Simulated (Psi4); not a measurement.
# M06-L/def2-SVPD run of C3HN (cyanoacetylene), part 2 of 2

Psi4 1.11. The steps go on from the part before.

### 3 The triplet: energy and forces at UM06-L/def2-SVPD

File job.in:

```
memory 1600 mb

molecule m {
  0 3
  C     -0.137800     1.253000     0.148800
  C     -0.000300     0.068900     0.002100
  C      0.157500    -1.280600    -0.165000
  N      0.291100    -2.418400    -0.305600
  H     -0.260600     2.303500     0.278300
  units angstrom
  symmetry c1
  no_reorient
  no_com
}

set basis def2-SVPD
set reference uks
set puream true
set e_convergence 1e-09
set d_convergence 1e-08
set scf_type pk
set dft_radial_points 99
set dft_spherical_points 590
set maxiter 100

E, wfn = gradient('m06-l', return_wfn=True)
```

Launch:

```sh
psi4 -n 1 job.in job.out
```

job.out:

```text
Psi4 1.11 release

gradient() will perform analytic gradient computation.

   => Loading Basis Set <=

    Name: DEF2-SVPD
    Role: ORBITAL
    Keyword: BASIS

         ---------------------------------------------------------
                                   SCF
                              UKS Reference
                        1 Threads,   1525 MiB Core
         ---------------------------------------------------------

  ==> Geometry <==

    Molecular point group: c1
    Full point group: C1

    Geometry (in Angstrom), charge = 0, multiplicity = 3:

       Center              X                  Y                   Z               Mass
    ------------   -----------------  -----------------  -----------------  -----------------
         C           -0.137800000000     1.253000000000     0.148800000000    12.000000000000
         C           -0.000300000000     0.068900000000     0.002100000000    12.000000000000
         C            0.157500000000    -1.280600000000    -0.165000000000    12.000000000000
         N            0.291100000000    -2.418400000000    -0.305600000000    14.003074004430
         H           -0.260600000000     2.303500000000     0.278300000000     1.007825032230

  Running in c1 symmetry.

  Rotational constants: A =   3692.57161  B =      0.13010  C =      0.13009 [cm^-1]
  Rotational constants: A = 110700511.91855  B =   3900.20801  C =   3900.07088 [MHz]
  Nuclear repulsion =   77.250015080974151

  Charge       = 0
  Multiplicity = 3
  Electrons    = 26
  Nalpha       = 14
  Nbeta        = 12

  ==> Algorithm <==

  SCF Algorithm Type is PK.
  DIIS enabled.
  MOM disabled.
  Fractional occupation disabled.
  Guess Type is SAD.
  Energy threshold   = 1.00e-09
  Density threshold  = 1.00e-08
  Integral threshold = 1.00e-12

  ==> Primary Basis <==

  Basis Set: DEF2-SVPD
    Blend: DEF2-SVPD
    Number of shells: 36
    Number of basis functions: 88
    Number of Cartesian functions: 96
    Spherical Harmonics?: true
    Max angular momentum: 2

  ==> DFT Potential <==

   => LibXC <=

    Version 7.1.2

   => Composite Functional: M06-L <=

    M06-L Meta-GGA XC Functional

    Deriv               =              1
    GGA                 =           TRUE
    Meta                =           TRUE

    Exchange Hybrid     =          FALSE
    MP2 Hybrid          =          FALSE

   => Exchange Functionals <=

    1.0000   XC_MGGA_X_M06_L

   => Correlation Functionals <=

    1.0000   XC_MGGA_C_M06_L

   => LibXC Density Thresholds  <==

    XC_MGGA_C_M06_L:  1.00E-12
    XC_MGGA_X_M06_L:  1.00E-15

   => Molecular Quadrature <=

    Radial Scheme          =       TREUTLER
    Pruning Scheme         =           NONE
    Nuclear Scheme         =       TREUTLER

    Blocking Scheme        =         OCTREE
    BS radius alpha        =              1
    Pruning alpha          =              1
    Radial Points          =             99
    Spherical Points       =            590
    Total Points           =         281040
    Total Blocks           =           2051
    Max Points             =            256
    Max Functions          =             87
    Weights Tolerance      =       1.00E-15

  ==> Integral Setup <==

  Using in-core PK algorithm.
   Calculation information:
      Number of atoms:                   5
      Number of AO shells:              36
      Number of primitives:             62
      Number of atomic orbitals:        96
      Number of basis functions:        88

      Integral cutoff                 1.00e-12
      Number of threads:                 1

  Performing in-core PK
  Using 15338972 doubles for integral storage.
  We computed 212976 shell quartets total.
  Whereas there are 222111 unique shell quartets.

  ==> DiskJK: Disk-Based J/K Matrices <==

    J tasked:                  Yes
    K tasked:                   No
    wK tasked:                  No
    Memory [MiB]:              457
    Schwarz Cutoff:          1E-12

  Cached 33.3% of DFT collocation blocks in 0.518 [GiB].

  Minimum eigenvalue in the overlap matrix is 2.5289247072E-05.
  Reciprocal condition number of the overlap matrix is 3.6072437948E-06.
    Using symmetric orthogonalization.

  ==> Pre-Iterations <==

  SCF Guess: Superposition of Atomic Densities via on-the-fly atomic UHF (no occupation information).

   -------------------------
    Irrep   Nso     Nmo
   -------------------------
     A         88      88
   -------------------------
    Total      88      88
   -------------------------

  ==> Iterations <==

                        Total Energy        Delta E     RMS |[F,P]|

   @UKS iter SAD:  -168.81004028452659   -1.68810e+02   0.00000e+00
   @UKS iter   1:  -169.08751658108366   -2.77476e-01   6.11269e-03 ADIIS/DIIS
   @UKS iter   2:  -169.12899777110772   -4.14812e-02   5.74449e-03 ADIIS/DIIS
   @UKS iter   3:  -169.22273169319050   -9.37339e-02   3.05187e-03 ADIIS/DIIS
   @UKS iter   4:  -169.25291866490608   -3.01870e-02   1.45492e-03 ADIIS/DIIS
   @UKS iter   5:  -169.26223785588763   -9.31919e-03   5.14626e-04 ADIIS/DIIS
   @UKS iter   6:  -169.26339616051854   -1.15830e-03   1.50465e-04 ADIIS/DIIS
   @UKS iter   7:  -169.26345880131615   -6.26408e-05   1.29954e-04 ADIIS/DIIS
   @UKS iter   8:  -169.26353943151747   -8.06302e-05   5.10814e-05 DIIS
   @UKS iter   9:  -169.26355855784695   -1.91263e-05   1.28299e-05 DIIS
   @UKS iter  10:  -169.26356099645102   -2.43860e-06   5.80463e-06 DIIS
   @UKS iter  11:  -169.26356127618553   -2.79735e-07   7.63346e-07 DIIS
   @UKS iter  12:  -169.26356128532228   -9.13676e-09   2.83530e-07 DIIS
   @UKS iter  13:  -169.26356128625588   -9.33596e-10   5.90773e-08 DIIS
   @UKS iter  14:  -169.26356128631102   -5.51381e-11   1.96420e-08 DIIS
   @UKS iter  15:  -169.26356128631429   -3.26850e-12   6.18373e-09 DIIS
  Energy and wave function converged.

  ==> Post-Iterations <==

   Electrons on quadrature grid:
      Nalpha   =   14.0000000070 ; deviation = 7.030e-09
      Nbeta    =   12.0000000087 ; deviation = 8.734e-09
      Ntotal   =   26.0000000158 ; deviation = 1.576e-08

   @Spin Contamination Metric:   1.064458359E-02
   @S^2 Expected:                2.000000000E+00
   @S^2 Observed:                2.010644584E+00
   @S   Expected:                1.000000000E+00
   @S   Observed:                1.000000000E+00

    Orbital Energies [Eh]
    ---------------------

    Alpha Occupied:

       1A    -14.213031     2A    -10.146505     3A    -10.134887
       4A    -10.129159     5A     -0.904409     6A     -0.808338
       7A     -0.652540     8A     -0.535048     9A     -0.417690
      10A     -0.390988    11A     -0.361085    12A     -0.345582
      13A     -0.313846    14A     -0.132497

    Alpha Virtual:

      15A     -0.096517    16A      0.019652    17A      0.038236
      18A      0.069349    19A      0.088051    20A      0.093355
      21A      0.129638    22A      0.199605    23A      0.201817
      24A      0.202372    25A      0.206029    26A      0.214217
      27A      0.243912    28A      0.250057    29A      0.252292
      30A      0.279120    31A      0.296529    32A      0.296796
      33A      0.316109    34A      0.323691    35A      0.324825
      36A      0.343285    37A      0.433405    38A      0.434477
      39A      0.436649    40A      0.438987    41A      0.461977
      42A      0.555302    43A      0.590934    44A      0.597917
      45A      0.625561    46A      0.625667    47A      0.636928
      48A      0.648323    49A      0.662129    50A      0.767969
      51A      0.900108    52A      0.902240    53A      0.932311
      54A      1.000381    55A      1.004406    56A      1.034762
      57A      1.039879    58A      1.098535    59A      1.118348
      60A      1.181836    61A      1.235028    62A      1.249697
      63A      1.412212    64A      1.421707    65A      1.422527
      66A      1.566211    67A      1.571949    68A      1.574685
      69A      1.628599    70A      1.631362    71A      1.660832
      72A      1.739460    73A      1.743297    74A      1.969667
      75A      1.976435    76A      1.987599    77A      2.002778
      78A      2.236422    79A      2.421791    80A      2.433046
      81A      2.638724    82A      2.641853    83A      2.694773
      84A      3.207780    85A      3.230679    86A      3.238962
      87A      3.621520    88A      4.116721

    Beta Occupied:

       1A    -14.202286     2A    -10.140207     3A    -10.128553
       4A    -10.122366     5A     -0.875584     6A     -0.771313
       7A     -0.632442     8A     -0.516818     9A     -0.377121
      10A     -0.349003    11A     -0.336406    12A     -0.296944

    Beta Virtual:

      13A     -0.249075    14A     -0.081694    15A     -0.046006
      16A      0.026945    17A      0.042465    18A      0.087440
      19A      0.099754    20A      0.116076    21A      0.153367
      22A      0.194208    23A      0.197515    24A      0.207975
      25A      0.222304    26A      0.227437    27A      0.250269
      28A      0.253125    29A      0.254348    30A      0.280804
      31A      0.289461    32A      0.292646    33A      0.320256
      34A      0.321663    35A      0.323367    36A      0.356199
      37A      0.429290    38A      0.429879    39A      0.434987
      40A      0.437334    41A      0.463919    42A      0.555235
      43A      0.596104    44A      0.598136    45A      0.625450
      46A      0.625783    47A      0.642687    48A      0.666442
      49A      0.684853    50A      0.771123    51A      0.906417
      52A      0.911781    53A      0.927042    54A      1.009504
      55A      1.016729    56A      1.029708    57A      1.063163
      58A      1.124878    59A      1.131712    60A      1.206283
      61A      1.258186    62A      1.263598    63A      1.415631
      64A      1.427890    65A      1.432007    66A      1.577597
      67A      1.629595    68A      1.629811    69A      1.631549
      70A      1.638451    71A      1.650150    72A      1.781245
      73A      1.781927    74A      2.014764    75A      2.029539
      76A      2.045313    77A      2.045840    78A      2.258464
      79A      2.480497    80A      2.483346    81A      2.675091
      82A      2.688160    83A      2.707706    84A      3.205347
      85A      3.269704    86A      3.281780    87A      3.615574
      88A      4.175360

    Final Occupation by Irrep:
              A
    DOCC [    12 ]
    SOCC [     2 ]
    NA   [    14 ]
    NB   [    12 ]

  @UKS Final Energy:  -169.26356128631429

   => Energetics <=

    Nuclear Repulsion Energy =             77.2500150809741513
    One-Electron Energy =                -379.4957475267516429
    Two-Electron Energy =                 156.3725302716097190
    DFT Exchange-Correlation Energy =     -23.3903591121465126
    Empirical Dispersion Energy =           0.0000000000000000
    VV10 Nonlocal Energy =                  0.0000000000000000
    Total Energy =                       -169.2635612863142853

  UHF NO Occupations:
  HONO-2 :   12  A 1.9979183
  HONO-1 :   13  A 1.0000000
  HONO-0 :   14  A 1.0000000
  LUNO+0 :   15  A 0.0020817
  LUNO+1 :   16  A 0.0017264
  LUNO+2 :   17  A 0.0005654
  LUNO+3 :   18  A 0.0004307

Computation Completed

Properties will be evaluated at   0.000000,   0.000000,   0.000000 [a0]

Properties computed using the SCF density matrix

 Multipole Moments:

 ------------------------------------------------------------------------------------
     Multipole            Electronic (a.u.)      Nuclear  (a.u.)        Total (a.u.)
 ------------------------------------------------------------------------------------

 L = 1.  Multiply by 2.5417464519 to convert [e a0] to [Debye]
 Dipole X            :         -3.7579104            3.5781964           -0.1797140
 Dipole Y            :         28.7048079          -27.1695374            1.5352706
 Dipole Z            :          3.8661961           -3.6764622            0.1897339
 Magnitude           :                                                    1.5573541

 ------------------------------------------------------------------------------------

	total time  =         31 seconds =       0.52 minutes

         ------------------------------------------------------------
                                   SCF GRAD
         ------------------------------------------------------------

  ==> Geometry <==

    Molecular point group: c1
    Full point group: C1

    Geometry (in Angstrom), charge = 0, multiplicity = 3:

       Center              X                  Y                   Z               Mass
    ------------   -----------------  -----------------  -----------------  -----------------
         C           -0.137800000000     1.253000000000     0.148800000000    12.000000000000
         C           -0.000300000000     0.068900000000     0.002100000000    12.000000000000
         C            0.157500000000    -1.280600000000    -0.165000000000    12.000000000000
         N            0.291100000000    -2.418400000000    -0.305600000000    14.003074004430
         H           -0.260600000000     2.303500000000     0.278300000000     1.007825032230

  Nuclear repulsion =   77.250015080974151

  ==> Basis Set <==

  Basis Set: DEF2-SVPD
    Blend: DEF2-SVPD
    Number of shells: 36
    Number of basis functions: 88
    Number of Cartesian functions: 96
    Spherical Harmonics?: true
    Max angular momentum: 2

  ==> DirectJKGrad: Integral-Direct SCF Gradients <==

    Gradient:                    1
    J tasked:                  Yes
    K tasked:                   No
    wK tasked:                  No
    Integrals threads:           1
    Schwarz Cutoff:          1E-12

  ==> DFT Potential <==

   => LibXC <=

    Version 7.1.2

   => Composite Functional: M06-L <=

    M06-L Meta-GGA XC Functional

    Deriv               =              1
    GGA                 =           TRUE
    Meta                =           TRUE

    Exchange Hybrid     =          FALSE
    MP2 Hybrid          =          FALSE

   => Exchange Functionals <=

    1.0000   XC_MGGA_X_M06_L

   => Correlation Functionals <=

    1.0000   XC_MGGA_C_M06_L

   => LibXC Density Thresholds  <==

    XC_MGGA_C_M06_L:  1.00E-12
    XC_MGGA_X_M06_L:  1.00E-15

   => Molecular Quadrature <=

    Radial Scheme          =       TREUTLER
    Pruning Scheme         =           NONE
    Nuclear Scheme         =       TREUTLER

    Blocking Scheme        =         OCTREE
    BS radius alpha        =              1
    Pruning alpha          =              1
    Radial Points          =             99
    Spherical Points       =            590
    Total Points           =         281040
    Total Blocks           =           2051
    Max Points             =            256
    Max Functions          =             87
    Weights Tolerance      =       1.00E-15

  -Total Gradient:
     Atom            X                  Y                   Z
    ------   -----------------  -----------------  -----------------
       1        0.021001463357    -0.181304349978    -0.022497940171
       2       -0.028423499223     0.244337596590     0.030297519707
       3        0.022088915093    -0.188478492521    -0.023332144037
       4       -0.015158296724     0.129283200310     0.015989161520
       5        0.000492668020    -0.003847847486    -0.000457762139

	total time  =          6 seconds =       0.10 minutes

    Psi4 run time: 0:00:37.50
```

Wall time 39 s (1 thread of Intel Xeon 6975P-C (Granite Rapids), shared host); peak memory 0.87 GiB.

### 4 Results

What follows sums up all 2 parts.

Level: M06-L/def2-SVPD.

| quantity | value |
| --- | --- |
| singlet: total energy | -169.42982 Eh |
| singlet: dipole moment | 3.88 D |
| singlet: HOMO energy | -8.11 eV |
| singlet: LUMO energy | -2.38 eV |
| singlet: HOMO–LUMO gap | 5.74 eV |
| triplet: total energy | -169.26356 Eh |
| triplet: dipole moment | 3.96 D |
| triplet: HOMO energy (highest over α and β) | -3.61 eV |
| triplet: ⟨S²⟩ | 2.011 |
| triplet: largest force on an atom | 12.745 eV/Å |
| vertical energy of the triplet above the singlet | 4.524 eV |

**Reading.** At this shape the triplet lies 4.52 eV (104 kcal/mol) above the singlet. At M06-L/def2-SVPD: The measured dipole moment is 3.72 D (NIST CCCBDB); the computed value is 0.16 D (4 %) too high.
